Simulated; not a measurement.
Results of PBEsol (plane waves, PAW) for chalcopyrite AgAlS₂.

Settings: plane-wave cutoff 520 eV, 8×8×8 k mesh, Fermi–Dirac smearing 0.01 eV, no spin polarisation, scalar-relativistic PAW data made under PBE.

Shape and atoms are relaxed at each volume.

The direct gap at Γ against volume; x = 100 ln(V/20.682 Å³). One gap is withheld.

| V (Å³/atom) | x | gap (eV) |
|---|---|---|
| 19.855 | -4.08 | ? |
| 20.269 | -2.02 | 1.886 |
| 20.682 | 0.00 | 1.817 |
| 21.096 | 1.98 | 1.752 |
| 21.509 | 3.92 | 1.691 |

Task: Fit a straight line to the rows shown, give the volume deformation potential and predict the withheld gap.

Result: Means of the 4 rows: x̄ = 0.970, ȳ = 1.7865 eV. Σ(x − x̄)(y − ȳ) = -0.6437 and Σ(x − x̄)² = 19.604, so the slope is -0.0328 eV per unit of x, and dE_g/d ln V = -3.3 eV. At x = -4.08: 1.7865 + (-0.0328) × (-4.08 − (0.970)) = 1.952 eV. The run gives 1.958 eV, 0.006 eV above the line, as the curve bends the same way over all rows.

Measured, for comparison: band gap 3.6 eV (temperature not stated, no zero-point or thermal correction, direct or pseudo-direct at Γ; as tabulated in Ghosh et al. (2024), arXiv:2401.16805).

Spin–orbit coupling is not included.

Note: the bulk modulus comes from volumes at which shape and atoms were relaxed.

The program is a first-principles code.
